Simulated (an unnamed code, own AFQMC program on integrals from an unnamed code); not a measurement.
# AlSiH (triplet): AFQMC on the coupled-cluster ladder, cc-pVDZ

Aim: compute AlSiH (triplet) with auxiliary-field quantum Monte Carlo on the same integrals as coupled cluster, and set the energies side by side.

Computed with the unnamed code, Gaussian basis, and an in-house AFQMC program on its integrals; all values are calculated. Level: cc-pVDZ, frozen cores.

To be run: PBE (unrestricted); r2SCAN (unrestricted); PBE0 (unrestricted); B3LYP (unrestricted); wB97M-V (unrestricted); B2PLYP (unrestricted); CCSD(T) on UHF; CCSDT(Q) on UHF; Phaseless AFQMC, CISD trial on UHF; Phaseless AFQMC, CISD trial on UHF.

2 further runs of the same task are left out: 2 that didn't finish.

## 1. The system

The geometry is a PBE0/def2-TZVP stationary point (not a proven minimum) of the parent state, kept for this charge and spin.

3 atoms, charge 0, spin multiplicity 3.

Atoms are counted from 1 here; the program's logs count them from 0.

Bond lengths: Si1–Al2 2.354 Å, Al2–H3 1.595 Å. Angles: Si1–Al2–H3 180.0°.

Geometry (Å):

```
Si    0.0000    0.0000    2.1008
Al    0.0000    0.0000   -0.2530
H     0.0000    0.0000   -1.8478
```

## 2. PBE (unrestricted)

Input file in.yaml:

```yaml
crystal:
  periodic: [false, false, false]
  atoms:
    - {symbol: Si, position_ang: [0.000000, 0.000000, 2.100805]}
    - {symbol: Al, position_ang: [0.000000, 0.000000, -0.252999]}
    - {symbol: H, position_ang: [0.000000, 0.000000, -1.847805]}
basis:
  gaussian: {orbitals: cc-pVDZ}
magnetization: {spin_polarized: true, initial_magnetization: 2}
hamiltonian: {xc: {name: PBE}}
output: {orbitals: {seedname: orbitals}}
```

Command:

```
$ dft run in.yaml --threads 1 --pin off --events-out ev --progress --plain --max-ram 1843MiB
```

What it wrote:

```text
Functional definition: PBE
  name "PBE"
  cite "Perdew, Burke & Ernzerhof, Phys. Rev. Lett. 77, 3865 (1996) doi:10.1103/PhysRevLett.77.3865"
  parent pbe
  parameter kappa = 0.804
  parameter beta = 0.06672455060314922
  exchange = pbe_x(kappa = kappa, mu = beta*pi^2/3)
  correlation = pbe_c(beta = beta)
409 factors; integrals over basis functions are off by at most 1.0e-3 eV
mean field evaluation 1: about -14479.3120 eV, gradient 8.9e0 eV
mean field evaluation 2: about -14478.0097 eV, gradient 1.3e1 eV
mean field evaluation 4: about -14480.1705 eV, gradient 4.2e-1 eV
mean field evaluation 8: about -14480.1709 eV, gradient 1.5e-2 eV
mean field evaluation 16: about -14480.1709 eV, gradient 8.3e-5 eV
mean field -14480.17086132 eV, -532.1364641413 hartree, gradient 8.3e-5 eV, S^2 2.006428; 0 other end points of the search recorded, 0 dependent functions left out
reference -14480.17089542 eV, -532.1364653943 hartree; 15, 13 occupied and 26, 28 virtual orbitals, 409 factors
Total energy: -14480.17089542 eV, -532.1364653943 hartree
```

Wall time 1 s (1 thread of Arm Neoverse V2, shared host); peak memory 0.25 GiB.

From the report: ⟨S²⟩ of the determinant 2.006 (pure triplet: 2.00).

## 3. r2SCAN (unrestricted)

in.yaml: that of step 2 with these lines changed.

```diff
@@ -9,3 +9,2 @@
 magnetization: {spin_polarized: true, initial_magnetization: 2}
-hamiltonian: {xc: {name: PBE}}
-output: {orbitals: {seedname: orbitals}}
+hamiltonian: {xc: {name: r2SCAN}}
```

Launched as before.

What it wrote:

```text
Functional definition: r2SCAN
  name "r2SCAN"
  cite "Furness, Kaplan, Ning, Perdew & Sun, J. Phys. Chem. Lett. 11, 8208 (2020) doi:10.1021/acs.jpclett.0c02405"
  cite "Furness, Kaplan, Ning, Perdew & Sun, J. Phys. Chem. Lett. 11, 9248 (2020) doi:10.1021/acs.jpclett.0c03077"
  parent r2scan
  parameter k0 = 0.174
  parameter k1 = 0.065
  parameter a1 = 4.9479
  exchange = r2scan_x(k0 = k0, k1 = k1, a1 = a1)
  correlation = r2scan_c
409 factors; integrals over basis functions are off by at most 1.0e-3 eV
mean field evaluation 1: about -14485.6952 eV, gradient 7.7e0 eV
mean field evaluation 2: about -14485.0693 eV, gradient 1.0e1 eV
mean field evaluation 4: about -14486.3539 eV, gradient 4.1e-1 eV
mean field evaluation 8: about -14486.3553 eV, gradient 1.7e-2 eV
mean field evaluation 16: about -14486.3553 eV, gradient 5.7e-5 eV
mean field -14486.35526497 eV, -532.3637367834 hartree, gradient 5.7e-5 eV, S^2 2.015658; 0 other end points of the search recorded, 0 dependent functions left out
reference -14486.35527795 eV, -532.3637372603 hartree; 15, 13 occupied and 26, 28 virtual orbitals, 409 factors
Total energy: -14486.35527795 eV, -532.3637372603 hartree
```

It took 2.6 s on 1 thread of Arm Neoverse V2, shared host; peak memory 0.25 GiB.

From the report: ⟨S²⟩ of the determinant 2.016 (pure triplet: 2.00).

## 4. PBE0 (unrestricted)

in.yaml: that of step 3 with these lines changed.

```diff
@@ -9,2 +9,3 @@
 magnetization: {spin_polarized: true, initial_magnetization: 2}
-hamiltonian: {xc: {name: r2SCAN}}
+hamiltonian: {xc: {name: PBE0}}
+output: {orbitals: {seedname: orbitals}}
```

Launched as before.

What it wrote:

```text
Functional definition: PBE0
  name "PBE0"
  cite "Adamo & Barone, J. Chem. Phys. 110, 6158 (1999) doi:10.1063/1.478522"
  cite "Perdew, Burke & Ernzerhof, Phys. Rev. Lett. 77, 3865 (1996) doi:10.1103/PhysRevLett.77.3865"
  parent pbe
  parameter a = 0.25
  parameter kappa = 0.804
  parameter beta = 0.06672455060314922
  exchange = (1 - a)*pbe_x(kappa = kappa, mu = beta*pi^2/3) + a*exact_x
  correlation = pbe_c(beta = beta)
409 factors; integrals over basis functions are off by at most 1.0e-3 eV
mean field evaluation 1: about -14481.0635 eV, gradient 6.1e0 eV
mean field evaluation 2: about -14481.1137 eV, gradient 5.5e0 eV
mean field evaluation 4: about -14481.4546 eV, gradient 2.4e-1 eV
mean field evaluation 8: about -14481.4932 eV, gradient 4.0e-2 eV
mean field evaluation 16: about -14481.4933 eV, gradient 2.1e-4 eV
mean field -14481.49329088 eV, -532.1850625310 hartree, gradient 3.5e-5 eV, S^2 2.008119; 0 other end points of the search recorded, 0 dependent functions left out
reference -14481.49331614 eV, -532.1850634595 hartree; 15, 13 occupied and 26, 28 virtual orbitals, 409 factors
Total energy: -14481.49331614 eV, -532.1850634595 hartree
```

Wall time 1.4 s (1 thread of Arm Neoverse V2, shared host); peak memory 0.25 GiB.

From the report: ⟨S²⟩ of the determinant 2.008 (pure triplet: 2.00).

## 5. B3LYP (unrestricted)

in.yaml: that of step 4 with these lines changed.

```diff
@@ -9,3 +9,2 @@
 magnetization: {spin_polarized: true, initial_magnetization: 2}
-hamiltonian: {xc: {name: PBE0}}
-output: {orbitals: {seedname: orbitals}}
+hamiltonian: {xc: {name: B3LYP}}
```

Same command.

What it wrote:

```text
Functional definition: B3LYP
  name "B3LYP"
  cite "Stephens, Devlin, Chabalowski & Frisch, J. Phys. Chem. 98, 11623 (1994) doi:10.1021/j100096a001"
  cite "Becke, Phys. Rev. A 38, 3098 (1988) doi:10.1103/PhysRevA.38.3098"
  cite "Lee, Yang & Parr, Phys. Rev. B 37, 785 (1988) doi:10.1103/PhysRevB.37.785"
  cite "Vosko, Wilk & Nusair, Can. J. Phys. 58, 1200 (1980) doi:10.1139/p80-159"
  parameter a0 = 0.2
  parameter ax = 0.72
  parameter ac = 0.81
  exchange = (1 - a0 - ax)*slater_x + ax*b88_x + a0*exact_x
  correlation = (1 - ac)*vwn_rpa_c + ac*lyp_c
409 factors; integrals over basis functions are off by at most 1.0e-3 eV
mean field evaluation 1: about -14488.3938 eV, gradient 7.2e0 eV
mean field evaluation 2: about -14488.3094 eV, gradient 7.4e0 eV
mean field evaluation 4: about -14488.9220 eV, gradient 2.3e-1 eV
mean field evaluation 8: about -14488.9515 eV, gradient 3.4e-2 eV
mean field evaluation 16: about -14488.9515 eV, gradient 1.8e-5 eV
mean field -14488.95151950 eV, -532.4591473776 hartree, gradient 1.8e-5 eV, S^2 2.004575; 0 other end points of the search recorded, 0 dependent functions left out
reference -14488.95171813 eV, -532.4591546771 hartree; 15, 13 occupied and 26, 28 virtual orbitals, 409 factors
Total energy: -14488.95171813 eV, -532.4591546771 hartree
```

Wall time 1.4 s (1 thread of Arm Neoverse V2, shared host); peak memory 0.25 GiB.

From the report: ⟨S²⟩ of the determinant 2.005 (pure triplet: 2.00).

## 6. wB97M-V (unrestricted)

in.yaml: that of step 5 with these lines changed.

```diff
@@ -9,2 +9,3 @@
 magnetization: {spin_polarized: true, initial_magnetization: 2}
-hamiltonian: {xc: {name: B3LYP}}
+hamiltonian: {xc: {name: wB97M-V}}
+output: {orbitals: {seedname: orbitals}}
```

Same command.

What it wrote:

```text
Functional definition: wB97M-V
  name "wB97M-V"
  cite "Mardirossian & Head-Gordon, J. Chem. Phys. 144, 214110 (2016) doi:10.1063/1.4952647"
  cite "Becke, J. Chem. Phys. 107, 8554 (1997) doi:10.1063/1.475007"
  cite "Vydrov & Van Voorhis, J. Chem. Phys. 133, 244103 (2010) doi:10.1063/1.3521275"
  # Of w^i u^j: cxij and so on, Table III.
  parameter omega = 0.3/bohr
  parameter cx = 0.15
  parameter cx01 = 1.007
  parameter cx10 = 0.259
  parameter css00 = 0.443
  parameter css04 = -1.437
  parameter css10 = -4.535
  parameter css20 = -3.390
  parameter css43 = 4.278
  parameter cos00 = 1.000
  parameter cos10 = 1.358
  parameter cos20 = 2.924
  parameter cos21 = -8.812
  parameter cos60 = -1.390
  parameter cos61 = 9.142
  parameter b = 6.0
  parameter c = 0.01
  gx(w, u) = 1 - cx + cx01*u + cx10*w
  gss(w, u) = css00 + css04*u^4 + css10*w + css20*w^2 + css43*w^4*u^3
  gos(w, u) = cos00 + cos10*w + (cos20 + cos21*u)*w^2 + (cos60 + cos61*u)*w^6
  exchange = spin_sum(e_x_unif_sr(omega)*gx(b97_w, b97_u_x)) + cx*exact_x_sr(omega) + exact_x_lr(omega)
  correlation = spin_sum(e_c_pw_mod_same_spin*gss(b97_w, b97_u_same))
      + integral(e_c_pw_mod_opposite_spin*gos(b97_w_opposite, b97_u_opposite)) + vv10(b, c)
409 factors; integrals over basis functions are off by at most 1.0e-3 eV
148 factors; integrals over basis functions are off by at most 1.9e-5 eV
mean field evaluation 1: about -14486.4230 eV, gradient 4.9e0 eV
mean field evaluation 2: about -14486.6703 eV, gradient 1.9e0 eV
mean field evaluation 4: about -14486.7112 eV, gradient 6.5e-1 eV
mean field evaluation 8: about -14486.7478 eV, gradient 1.1e-1 eV
mean field evaluation 16: about -14486.7486 eV, gradient 4.8e-4 eV
mean field -14486.74862108 eV, -532.3781923537 hartree, gradient 8.3e-5 eV, S^2 2.002214; 0 other end points of the search recorded, 0 dependent functions left out
reference -14486.74865655 eV, -532.3781936574 hartree; 15, 13 occupied and 26, 28 virtual orbitals, 409 factors
Total energy: -14486.74865655 eV, -532.3781936574 hartree
```

It took 6.5 s on 1 thread of Arm Neoverse V2, shared host; peak memory 0.25 GiB.

From the report: ⟨S²⟩ of the determinant 2.002 (pure triplet: 2.00).

## 7. B2PLYP (unrestricted)

in.yaml: that of step 6 with these lines changed.

```diff
@@ -9,3 +9,3 @@
 magnetization: {spin_polarized: true, initial_magnetization: 2}
-hamiltonian: {xc: {name: wB97M-V}}
-output: {orbitals: {seedname: orbitals}}
+hamiltonian: {xc: {name: B2PLYP}}
+correlation: {electrons: outside_noble_gas}
```

The command is unchanged.

What it wrote:

```text
Functional definition: B2PLYP
  name "B2PLYP"
  cite "Grimme, J. Chem. Phys. 124, 034108 (2006) doi:10.1063/1.2148954"
  cite "Becke, Phys. Rev. A 38, 3098 (1988) doi:10.1103/PhysRevA.38.3098"
  cite "Lee, Yang & Parr, Phys. Rev. B 37, 785 (1988) doi:10.1103/PhysRevB.37.785"
  parameter a = 0.53
  parameter c = 0.27
  exchange = (1 - a)*b88_x + a*exact_x
  correlation = (1 - c)*lyp_c + c*(mp2_os + mp2_ss)
409 factors; integrals over basis functions are off by at most 1.0e-3 eV
mean field evaluation 1: about -14479.6838 eV, gradient 5.0e0 eV
mean field evaluation 2: about -14479.6843 eV, gradient 5.0e0 eV
mean field evaluation 4: about -14479.9647 eV, gradient 9.4e-1 eV
mean field evaluation 8: about -14479.9791 eV, gradient 2.7e-2 eV
mean field evaluation 16: about -14479.9791 eV, gradient 2.6e-5 eV
mean field -14479.97913077 eV, -532.1294181734 hartree, gradient 1.2e-6 eV, S^2 2.008834; 0 other end points of the search recorded, 0 dependent functions left out
10 core orbitals not correlated: weight in the atoms' cores, before any rotation towards them, 1.000 or more for the frozen orbitals, at most 0.000 for the correlated occupied ones
reference -14479.97925454 eV, -532.1294227218 hartree; 5, 3 occupied and 26, 28 virtual orbitals, 409 factors
second order -4.19203710 eV of doubles, -0.00000000 eV of singles
Total energy: -14481.11110455 eV, -532.1710174427 hartree
```

It took 1.4 s on 1 thread of Arm Neoverse V2, shared host; peak memory 0.25 GiB.

From the report: ⟨S²⟩ of the determinant 2.009 (pure triplet: 2.00).

(Part 1 of 2 ends here.)
